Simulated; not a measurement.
# AlHO (singlet): correlated methods under varied settings at distance Al1–O2 = 1.352 Å

Aim: run AlHO (singlet) at one geometry under a spread of methods and options, and see what each costs and gives.

Program: an electronic-structure code, Gaussian basis. Level of theory: the settings change from run to run. These are calculated values, not measurements.

41 further runs of the same task are left out: 24 for a known fault of the program, 12 that didn't finish, 5 set aside as unsound or not needed.

## Step 1: The geometry

The geometry derives from a PBE0/def2-TZVP stationary point (not a proven minimum). One bond is set to the value named and the two fragments are kept rigid.

3 atoms, charge 0, spin multiplicity 1.

Atoms are counted from 1 here; the program's logs count them from 0.

Bond lengths: Al1–O2 1.352 Å, O2–H3 0.950 Å. Angles: Al1–O2–H3 180.0°.

## Step 2: BCCD/aug-cc-pVDZ

in.yaml reads:

```yaml
crystal:
  periodic: [false, false, false]
  atoms:
    - {symbol: Al, position_ang: [0.000000, 0.000000, 1.218012]}
    - {symbol: O, position_ang: [0.000000, 0.000000, -0.133988]}
    - {symbol: H, position_ang: [0.000000, 0.000000, -1.084024]}
basis:
  gaussian: {orbitals: aug-cc-pVDZ}
magnetization: {spin_polarized: false}
hamiltonian: {xc: {name: r2SCAN}}
correlation: {method: bccd, electrons: outside_noble_gas, diis_vectors: 2}
```

Launch:

```console
> dft run in.yaml --threads 1 --pin off --events-out ev --progress --plain --max-ram 2393MiB
```

Standard output (excerpt; [...] marks lines left out):

```text
Functional definition: r2SCAN
  name "r2SCAN"
  cite "Furness, Kaplan, Ning, Perdew & Sun, J. Phys. Chem. Lett. 11, 8208 (2020) doi:10.1021/acs.jpclett.0c02405"
  cite "Furness, Kaplan, Ning, Perdew & Sun, J. Phys. Chem. Lett. 11, 9248 (2020) doi:10.1021/acs.jpclett.0c03077"
  parent r2scan
[...]
575 factors; integrals over basis functions are off by at most 8.2e-4 eV
[...]
mean field -8656.37276305 eV, -318.1158315417 hartree, gradient 4.5e-6 eV, S^2 0.000000; 0 other end points of the search recorded, 0 dependent functions left out
6 core orbitals not correlated: weight in the atoms' cores, before any rotation towards them, 0.999 or more for the frozen orbitals, at most 0.001 for the correlated occupied ones
reference -8634.07509331 eV, -317.2964072928 hartree; 5, 5 occupied and 48, 48 virtual orbitals, 575 factors
second order -6.87865595 eV of doubles, -0.12045764 eV of singles
cycle   1  -7.00268341 eV  change   -5.3e-3 eV  update   7.8e-2
[...]
cycle  11  -7.26403515 eV  change    4.8e-6 eV  update   5.3e-6
Total energy: -8641.33912845 eV, -317.5633556606 hartree
```

It took 3.5 s on 1 thread of Arm Neoverse V1, shared host.

From the report: correlation -7.2640 eV; largest double amplitude 0.10.

## Step 3: BCCD(T) on RHF/6-31G

in.yaml reads:

```yaml
crystal:
  periodic: [false, false, false]
  atoms:
    - {symbol: Al, position_ang: [0.000000, 0.000000, 1.218012]}
    - {symbol: O, position_ang: [0.000000, 0.000000, -0.133988]}
    - {symbol: H, position_ang: [0.000000, 0.000000, -1.084024]}
basis:
  gaussian: {orbitals: 6-31G, fitting: {mean_field: def2-universal-jkfit}}
magnetization: {spin_polarized: false}
correlation: {method: bccd_t, electrons: all, diis_vectors: 12}
```

The command is unchanged.

Standard output (excerpt; [...] marks lines left out):

```text
Functional definition: HF
  name "HF"
  cite "Fock, Z. Phys. 61, 126 (1930) doi:10.1007/BF01340294"
  parent pbe
[...]
223 factors; integrals over basis functions are off by at most 1.7e-2 eV
[...]
mean field -8632.58334038 eV, -317.2415863838 hartree, gradient 1.8e-6 eV, S^2 0.000000; 0 other end points of the search recorded, 0 dependent functions left out
reference -8632.58334038 eV, -317.2415863838 hartree; 11, 11 occupied and 13, 13 virtual orbitals, 223 factors
second order -4.07856399 eV of doubles, -0.00000000 eV of singles
cycle   1  -4.17584804 eV  change   -9.7e-2 eV  update   7.3e-2
[...]
cycle   8  -4.38979454 eV  change    1.2e-5 eV  update   1.8e-5
perturbative correction -0.07516049 eV, -0.0027620970 hartree
Total energy: -8637.04829541 eV, -317.4056704546 hartree
```

It took 0.27 s on 1 thread of Arm Neoverse V1, shared host.

From the report: correlation -4.4650 eV; largest double amplitude 0.09.

## Step 4: CCSD(T) on RHF/def2-SVPD

in.yaml, as its differences from that of step 3:

```diff
@@ -7,4 +7,6 @@
 basis:
-  gaussian: {orbitals: 6-31G, fitting: {mean_field: def2-universal-jkfit}}
+  gaussian: {orbitals: def2-SVPD}
 magnetization: {spin_polarized: false}
-correlation: {method: bccd_t, electrons: all, diis_vectors: 12}
+correlation: {method: ccsd_t, electrons: valence}
+accuracy: high
+output: {forces: true}
```

The command is unchanged.

Standard output (excerpt; [...] marks lines left out):

```text
Functional definition: HF
  name "HF"
  cite "Fock, Z. Phys. 61, 126 (1930) doi:10.1007/BF01340294"
  parent pbe
[...]
911 factors; integrals over basis functions are off by at most 3.6e-9 eV
[...]
mean field -8630.41508851 eV, -317.1619045971 hartree, gradient 6.3e-9 eV, S^2 0.000000; 0 other end points of the search recorded, 0 dependent functions left out
6 core orbitals not correlated: weight in the atoms' cores, before any rotation towards them, 0.999 or more for the frozen orbitals, at most 0.001 for the correlated occupied ones
reference -8630.41508851 eV, -317.1619045971 hartree; 5, 5 occupied and 44, 44 virtual orbitals, 911 factors
second order -6.54245903 eV of doubles, -0.00000000 eV of singles
cycle   1  -6.71920796 eV  change   -1.8e-1 eV  update   7.7e-2
[...]
cycle  21  -6.97944856 eV  change  -2.9e-10 eV  update  4.6e-10
perturbative correction -0.16763492 eV, -0.0061604696 hartree
[...]
Total energy: -8637.56217198 eV, -317.4245550703 hartree
Atom 0 at     0.000000     0.000000     1.218012 Å, force     0.000000     0.000000    25.772859 eV/Å
Atom 1 at     0.000000     0.000000    -0.133988 Å, force    -0.000000    -0.000000   -25.573005 eV/Å
Atom 2 at     0.000000     0.000000    -1.084024 Å, force    -0.000000     0.000000    -0.199854 eV/Å
Dipole moment:    -0.000000     0.000000    -0.555708 e Å
```

Wall time 3.8 s (1 thread of Arm Neoverse V1, shared host).

From the report: correlation -7.1471 eV; T1 0.015; largest double amplitude 0.11.

## Step 5: MP2 on UHF/aug-cc-pVDZ

in.yaml reads:

```yaml
crystal:
  periodic: [false, false, false]
  atoms:
    - {symbol: Al, position_ang: [0.000000, 0.000000, 1.218012]}
    - {symbol: O, position_ang: [0.000000, 0.000000, -0.133988]}
    - {symbol: H, position_ang: [0.000000, 0.000000, -1.084024]}
basis:
  gaussian: {orbitals: aug-cc-pVDZ}
magnetization: {spin_polarized: true, initial_magnetization: 0}
correlation: {method: mp2, electrons: outside_noble_gas}
scf: {lower_state_search: off}
```

Same command.

Standard output (excerpt; [...] marks lines left out):

```text
Functional definition: HF
  name "HF"
  cite "Fock, Z. Phys. 61, 126 (1930) doi:10.1007/BF01340294"
  parent pbe
[...]
575 factors; integrals over basis functions are off by at most 8.2e-4 eV
[...]
mean field -8634.28915910 eV, -317.3042740655 hartree, gradient 1.3e-6 eV, S^2 0.000000; 0 other end points of the search recorded, 0 dependent functions left out
6 core orbitals not correlated: weight in the atoms' cores, before any rotation towards them, 0.999 or more for the frozen orbitals, at most 0.001 for the correlated occupied ones
reference -8634.28915910 eV, -317.3042740655 hartree; 5, 5 occupied and 48, 48 virtual orbitals, 575 factors
second order -6.67690928 eV of doubles, -0.00000000 eV of singles
Total energy: -8640.96606838 eV, -317.5496459558 hartree
Checks for a lower state left out: stability, starts, cluster_reference, orbital_swaps, neighbouring_geometries, increment
```

Wall time 0.36 s (1 thread of Arm Neoverse V1, shared host).

From the report: ⟨S²⟩ of the determinant 0.000 (pure singlet: 0.00).

## Step 6: CCSD(T) on RHF/6-31G

in.yaml reads:

```yaml
crystal:
  periodic: [false, false, false]
  atoms:
    - {symbol: Al, position_ang: [0.000000, 0.000000, 1.218012]}
    - {symbol: O, position_ang: [0.000000, 0.000000, -0.133988]}
    - {symbol: H, position_ang: [0.000000, 0.000000, -1.084024]}
basis:
  gaussian: {orbitals: 6-31G}
magnetization: {spin_polarized: false}
correlation: {method: ccsd_t, electrons: valence, diis_vectors: 1}
scf: {lower_state_search: light}
```

Launched as before.

Standard output (excerpt; [...] marks lines left out):

```text
Functional definition: HF
  name "HF"
  cite "Fock, Z. Phys. 61, 126 (1930) doi:10.1007/BF01340294"
  parent pbe
[...]
250 factors; integrals over basis functions are off by at most 2.8e-4 eV
[...]
mean field -8632.58520836 eV, -317.2416550307 hartree, gradient 8.0e-6 eV, S^2 0.000000; 0 other end points of the search recorded, 0 dependent functions left out
6 core orbitals not correlated: weight in the atoms' cores, before any rotation towards them, 0.999 or more for the frozen orbitals, at most 0.001 for the correlated occupied ones
reference -8632.58520836 eV, -317.2416550307 hartree; 5, 5 occupied and 13, 13 virtual orbitals, 250 factors
second order -3.96000947 eV of doubles, -0.00000000 eV of singles
cycle   1  -4.06453103 eV  change   -1.0e-1 eV  update   7.4e-2
[...]
cycle  13  -4.29164203 eV  change    2.7e-6 eV  update   5.0e-6
perturbative correction -0.05832677 eV, -0.0021434694 hartree
Total energy: -8636.93517716 eV, -317.4015134357 hartree
```

Run time: 0.21 s. Hardware: 1 thread of Arm Neoverse V1, shared host.

From the report: correlation -4.3500 eV; T1 0.015; largest double amplitude 0.09.

## Step 7: CCSDT(Q)/B on RHF/6-31G

in.yaml, as its differences from that of step 6:

```diff
@@ -9,3 +9,3 @@
 magnetization: {spin_polarized: false}
-correlation: {method: ccsd_t, electrons: valence, diis_vectors: 1}
-scf: {lower_state_search: light}
+correlation: {method: ccsdt_q_b, electrons: outside_noble_gas}
+output: {forces: true}
```

The command is unchanged.

Standard output (excerpt; [...] marks lines left out):

```text
Functional definition: HF
  name "HF"
  cite "Fock, Z. Phys. 61, 126 (1930) doi:10.1007/BF01340294"
  parent pbe
[...]
440 factors; integrals over basis functions are off by at most 1.5e-7 eV
[...]
mean field -8632.58527664 eV, -317.2416575402 hartree, gradient 8.7e-6 eV, S^2 0.000000; 0 other end points of the search recorded, 0 dependent functions left out
6 core orbitals not correlated: weight in the atoms' cores, before any rotation towards them, 0.999 or more for the frozen orbitals, at most 0.001 for the correlated occupied ones
reference -8632.58527664 eV, -317.2416575402 hartree; 5, 5 occupied and 13, 13 virtual orbitals, 440 factors
second order -3.96009386 eV of doubles, -0.00000000 eV of singles
cycle   1  -4.06459295 eV  change   -1.0e-1 eV  update   7.7e-2
[...]
cycle  12  -4.35427213 eV  change   -1.1e-6 eV  update   1.0e-6
perturbative correction -0.01445600 eV, -0.0005312483 hartree
[...]
Total energy: -8636.95400478 eV, -317.4022053379 hartree
Atom 0 at     0.000000     0.000000     1.218012 Å, force    -0.000000     0.000000    26.431503 eV/Å
Atom 1 at     0.000000     0.000000    -0.133988 Å, force    -0.000000     0.000000   -26.265878 eV/Å
Atom 2 at     0.000000     0.000000    -1.084024 Å, force     0.000000    -0.000000    -0.165624 eV/Å
Dipole moment:     0.000000     0.000000    -0.512372 e Å
```

It took 4.3 s on 1 thread of Arm Neoverse V1, shared host.

From the report: correlation -4.3687 eV; T1 0.015; largest double amplitude 0.10.

## Step 8: CCSD(T) on RHF/cc-pVDZ

in.yaml, as its differences from that of step 7:

```diff
@@ -7,5 +7,4 @@
 basis:
-  gaussian: {orbitals: 6-31G}
+  gaussian: {orbitals: cc-pVDZ}
 magnetization: {spin_polarized: false}
-correlation: {method: ccsdt_q_b, electrons: outside_noble_gas}
-output: {forces: true}
+correlation: {method: ccsd_t, electrons: all}
```

The command is unchanged.

Standard output (excerpt; [...] marks lines left out):

```text
Functional definition: HF
  name "HF"
  cite "Fock, Z. Phys. 61, 126 (1930) doi:10.1007/BF01340294"
  parent pbe
[...]
356 factors; integrals over basis functions are off by at most 1.3e-3 eV
[...]
mean field -8633.90136881 eV, -317.2900230353 hartree, gradient 1.5e-6 eV, S^2 0.000000; 0 other end points of the search recorded, 0 dependent functions left out
reference -8633.90136881 eV, -317.2900230353 hartree; 11, 11 occupied and 26, 26 virtual orbitals, 356 factors
second order -6.48301818 eV of doubles, -0.00000000 eV of singles
cycle   1  -6.66945036 eV  change   -1.9e-1 eV  update   7.4e-2
[...]
cycle   8  -6.92141880 eV  change   -3.7e-6 eV  update   1.7e-5
perturbative correction -0.13669219 eV, -0.0050233453 hartree
Total energy: -8640.95947980 eV, -317.5494038299 hartree
```

Run time: 0.48 s. Hardware: 1 thread of Arm Neoverse V1, shared host.

From the report: correlation -7.0581 eV; T1 0.009; largest double amplitude 0.10.

## Step 9: CCSD/def2-SVP

in.yaml, as its differences from that of step 8:

```diff
@@ -7,4 +7,5 @@
 basis:
-  gaussian: {orbitals: cc-pVDZ}
+  gaussian: {orbitals: def2-SVP}
 magnetization: {spin_polarized: false}
-correlation: {method: ccsd_t, electrons: all}
+hamiltonian: {xc: {name: PBE0}}
+correlation: {method: ccsd, electrons: outside_noble_gas}
```

The command is unchanged.

Standard output (excerpt; [...] marks lines left out):

```text
Functional definition: PBE0
  name "PBE0"
  cite "Adamo & Barone, J. Chem. Phys. 110, 6158 (1999) doi:10.1063/1.478522"
  cite "Perdew, Burke & Ernzerhof, Phys. Rev. Lett. 77, 3865 (1996) doi:10.1103/PhysRevLett.77.3865"
  parent pbe
[...]
344 factors; integrals over basis functions are off by at most 8.7e-4 eV
[...]
mean field -8648.97170271 eV, -317.8438475909 hartree, gradient 7.5e-7 eV, S^2 0.000000; 0 other end points of the search recorded, 0 dependent functions left out
6 core orbitals not correlated: weight in the atoms' cores, before any rotation towards them, 0.999 or more for the frozen orbitals, at most 0.001 for the correlated occupied ones
reference -8630.08291441 eV, -317.1496974243 hartree; 5, 5 occupied and 26, 26 virtual orbitals, 344 factors
second order -6.41285022 eV of doubles, -0.09914069 eV of singles
cycle   1  -6.56013815 eV  change   -5.0e-2 eV  update   7.1e-2
[...]
cycle   8  -6.79422556 eV  change   -7.0e-6 eV  update   1.1e-5
Total energy: -8636.87713997 eV, -317.3993806082 hartree
```

It took 0.81 s on 1 thread of Arm Neoverse V1, shared host.

From the report: correlation -6.7942 eV; T1 0.007; largest double amplitude 0.11. The orbitals are Kohn-Sham ones, so correlation energy and T1 don't compare with those on Hartree-Fock orbitals.

## Step 10: MP2 on UHF/6-31++G**

in.yaml reads:

```yaml
crystal:
  periodic: [false, false, false]
  atoms:
    - {symbol: Al, position_ang: [0.000000, 0.000000, 1.218012]}
    - {symbol: O, position_ang: [0.000000, 0.000000, -0.133988]}
    - {symbol: H, position_ang: [0.000000, 0.000000, -1.084024]}
basis:
  gaussian: {orbitals: "6-31++G**"}
magnetization: {spin_polarized: true, initial_magnetization: 0}
correlation: {method: mp2, electrons: outside_noble_gas}
output: {forces: true}
```

Launched as before.

Standard output (excerpt; [...] marks lines left out):

```text
Functional definition: HF
  name "HF"
  cite "Fock, Z. Phys. 61, 126 (1930) doi:10.1007/BF01340294"
  parent pbe
[...]
404 factors; integrals over basis functions are off by at most 1.1e-3 eV
[...]
mean field -8633.83849636 eV, -317.2877125153 hartree, gradient 3.9e-6 eV, S^2 0.000000; 4 other end points of the search recorded, 0 dependent functions left out
6 core orbitals not correlated: weight in the atoms' cores, before any rotation towards them, 0.999 or more for the frozen orbitals, at most 0.001 for the correlated occupied ones
reference -8633.83849636 eV, -317.2877125153 hartree; 5, 5 occupied and 37, 37 virtual orbitals, 404 factors
second order -6.22888073 eV of doubles, -0.00000000 eV of singles
[...]
Total energy: -8640.06737709 eV, -317.5166196601 hartree
Atom 0 at     0.000000     0.000000     1.218012 Å, force    -0.000000     0.000000    25.446758 eV/Å
Atom 1 at     0.000000     0.000000    -0.133988 Å, force     0.000000    -0.000000   -25.321279 eV/Å
Atom 2 at     0.000000     0.000000    -1.084024 Å, force     0.000000    -0.000000    -0.125479 eV/Å
Dipole moment:    -0.000000    -0.000000    -0.568940 e Å
```

It took 0.66 s on 1 thread of Arm Neoverse V1, shared host.

From the report: ⟨S²⟩ of the determinant 0.000 (pure singlet: 0.00).

## Step 11: All runs side by side

Where basis and cores are those of an earlier FCI/6-31G run (-8636.9537 eV), and the state is the same kind, the miss against it is given.

| level | correlated | functions | energy (eV) | from FCI (meV) | time |
| --- | --- | --- | --- | --- | --- |
| BCCD/aug-cc-pVDZ (on r2SCAN orbitals) | outside noble gas | 59 | -8641.3391 |  | 3.5 s |
| BCCD(T) on RHF/6-31G | all | 24 | -8637.0483 |  | 0.27 s |
| CCSD(T) on RHF/def2-SVPD | valence | 55 | -8637.5622 |  | 3.8 s |
| MP2 on UHF/aug-cc-pVDZ | outside noble gas | 59 | -8640.9661 |  | 0.36 s |
| CCSD(T) on RHF/6-31G | valence | 24 | -8636.9352 | 18.5 | 0.21 s |
| CCSDT(Q)/B on RHF/6-31G | outside noble gas | 24 | -8636.9540 | -0.3 | 4.3 s |
| CCSD(T) on RHF/cc-pVDZ | all | 37 | -8640.9595 |  | 0.48 s |
| CCSD/def2-SVP (on PBE0 orbitals) | outside noble gas | 37 | -8636.8771 |  | 0.81 s |
| MP2 on UHF/6-31++G** | outside noble gas | 48 | -8640.0674 |  | 0.66 s |

## Step 12: Results

```
quantity                           value
    runs                               9
quickest    CCSD(T) on RHF/6-31G, 0.21 s
 slowest  CCSDT(Q)/B on RHF/6-31G, 4.3 s
```

Total energies in different bases, with other cores or another treatment of relativity can't be set against each other. CCSDT(Q)/B on RHF/6-31G took 20 times as long as CCSD(T) on RHF/6-31G; the jobs differ in more than the method. Among the correlated runs with a miss given, it spans -0 to +19 meV.
